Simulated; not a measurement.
AuI in space group P4_2/ncm (No. 138; Au on 4c, I on 4e), plane-wave PAW r²SCAN+D4, all energies at zero smearing, with the estimated change up to a 700 eV cutoff added, with one set of potentials and settings (totals compare only within such a set). Cell of 8 atoms (4 Au, 4 I): -82767.902 eV.

| element | reference phase | E (eV/atom) |
|---|---|---|
| Au | Fm-3m, 1 atoms in the cell | -13163.7328 |
| I | Cmce, 4 atoms in the cell | -7528.1417 |

Formation energy per atom, worked out: (-82767.902 − 4×(-13163.7328) − 4×(-7528.1417))/8 = -0.050 eV/atom (-5 kJ per mol of atoms), at 0 K, without zero-point energy or fitted corrections.

Measured, for comparison: ΔH_f (eV/atom) 0.01 [room temperature; 298 K; as given in Amanda Wang, Ryan Kingsbury, Matthew McDermott et al., Scientific Reports (2021), doi:10.1038/s41598-021-94550-5] against -0.05. The calculation is for a static lattice.

The workflow started from a Materials Project entry (that database holds measured and hypothetical structures alike); the Crystallography Open Database files this formula in space group No. 138, but the cells were not matched. Its standing as an ambient phase is unchecked. The r²SCAN+D4 relaxation kept the symmetry of its start; whether a distortion lowers the energy is not shown. The references are the lowest solids computed at this level, not always the standard phases. Scalar-relativistic: spin–orbit coupling is off unless named, which matters more the heavier the elements.

Potentials: the later of the program's two PAW sets.
